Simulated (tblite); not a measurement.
# NO2 (nitrogen dioxide) at GFN1-xTB

Aim: a structure relaxation of NO2 (nitrogen dioxide). 

The results are computed with tblite 0.8.0.

11 further runs of the same task are left out: 11 set aside as unsound or not needed.

## Step 1: The molecule

NO2 has 3 atoms, charge 0, and is taken as a doublet. As SMILES, `[O]N=O`. Geometry: relaxed at PBE0-D4/def2-TZVP. The run starts from this shape.

Bond lengths: O1–N2 1.183 Å, N2–O3 1.183 Å. Angles: O1–N2–O3 134.8°.

## Step 2: A geometry optimisation at GFN1-xTB

File start.xyz:

```xyz
3
nitrogen dioxide
O      0.209760    -1.082190     0.000620
N     -0.265470    -0.009110    -0.145890
O      0.055690     1.091300     0.145270
```

File run.py:

```python
import json
import numpy as np
from tblite.interface import Calculator
from tblite.interface import symbols_to_numbers
from scipy.optimize import minimize

symbols = list(map(str, np.loadtxt("start.xyz", skiprows=2, usecols=0, dtype=str, ndmin=1)))
numbers = np.array(symbols_to_numbers(symbols))
positions = np.loadtxt("start.xyz", skiprows=2, usecols=(1, 2, 3), ndmin=2) / 0.52917721

xtb = Calculator("GFN1-xTB", numbers, positions, charge=0, uhf=1)
xtb.set("verbosity", 0)
xtb.set("accuracy", 0.01)
xtb.add("spin-polarization", 1.0)
last, frames, energies, grads = [None], [], [], []

def fun(x):
    xtb.update(x.reshape(-1, 3))
    last[0] = xtb.singlepoint(last[0])
    return float(last[0].get('energy')), last[0].get('gradient').ravel()

def show(x):
    e, g = fun(x)
    frames.append(x.reshape(-1, 3).tolist())
    energies.append(e)
    grads.append(g.reshape(-1, 3).tolist())
    print(f"{len(energies) - 1:4d} {e:16.9f} {np.abs(g).max():12.3e} {np.linalg.norm(g):12.3e}")

print("step      energy/Eh       max grad     grad norm")
show(positions.ravel())
opt = minimize(fun, positions.ravel(), jac=True, method="BFGS", callback=show, options={"gtol": 3e-05, "maxiter": 500})
print("converged:", opt.success, "-", opt.message)
fun(opt.x)
result = last[0]
final = opt.x.reshape(-1, 3)
print("final geometry (angstrom)")
for s, p in zip(symbols, final * 0.529177210903):
    print(f"{s:<2} {p[0]:12.6f} {p[1]:12.6f} {p[2]:12.6f}")
print(f"E(total): {result.get('energy') * 627.5095:.8f} kcal/mol")
eps = np.atleast_2d(result.get("orbital-energies")) * 27.211386
occ = np.atleast_2d(result.get("orbital-occupations"))
filled = occ.sum(axis=0) if eps.shape[0] == 1 else occ[0]
homo = np.nonzero(filled > 0.5)[0].max()
print("  MO   occupation   energy/eV")
for i in range(max(0, homo - 4), min(eps.shape[1], homo + 5)):
    print(f"{i + 1:4d} {filled[i]:10.4f} {eps[0, i]:12.4f}")
mu = result.get("dipole") * 2.541746
print(f"dipole: {np.linalg.norm(mu):.4f} D, components " + " ".join(f"{c:.4f}" for c in mu))
q = result.get("charges")
print("Charges:", " ".join(f"{s}{i + 1}={c:+.4f}" for i, (s, c) in enumerate(zip(symbols, q))))
out = {k: np.asarray(result.get(k)).tolist() for k in ("energy", "gradient", "charges", "dipole", "orbital-energies", "orbital-occupations")}
out.update(symbols=symbols, positions=(positions * 0.529177210903).tolist(), final=final.tolist(), frames=frames, step_energies=energies, grads=grads, success=bool(opt.success))
json.dump(out, open("results.json", "w"))
```

Run with:

```console
python run.py
```

**Question.** What will come out? Wanted: total energy at the end; dipole moment; HOMO energy; LUMO energy.

Computed results:

Level: GFN1-xTB.

| quantity | value |
| --- | --- |
| total energy at the end | -12.41537 Eh |
| dipole moment | 1.49 D |
| HOMO energy (as the program lists it) | -12.03 eV |
| LUMO energy (as the program lists it) | -9.99 eV |

What this shows: At the final geometry: Bond lengths: O1–N2 1.177 Å, N2–O3 1.177 Å. Angles: O1–N2–O3 134.8°. The optimisation took 5 steps and changed the energy by -0.003 eV. The measured dipole moment is 0.32 D (NIST CCCBDB); the computed value is 1.17 D (366 %) too high.

**Sources of the measured values.**

NIST CCCBDB quotes, for the gas: dipole moment 0.32 D.

The tblite run behind this (3 atoms in its input) took 0.42 s (wall time) on one thread of Intel Xeon 6975P-C (Granite Rapids). The host was shared, so the time is rough.
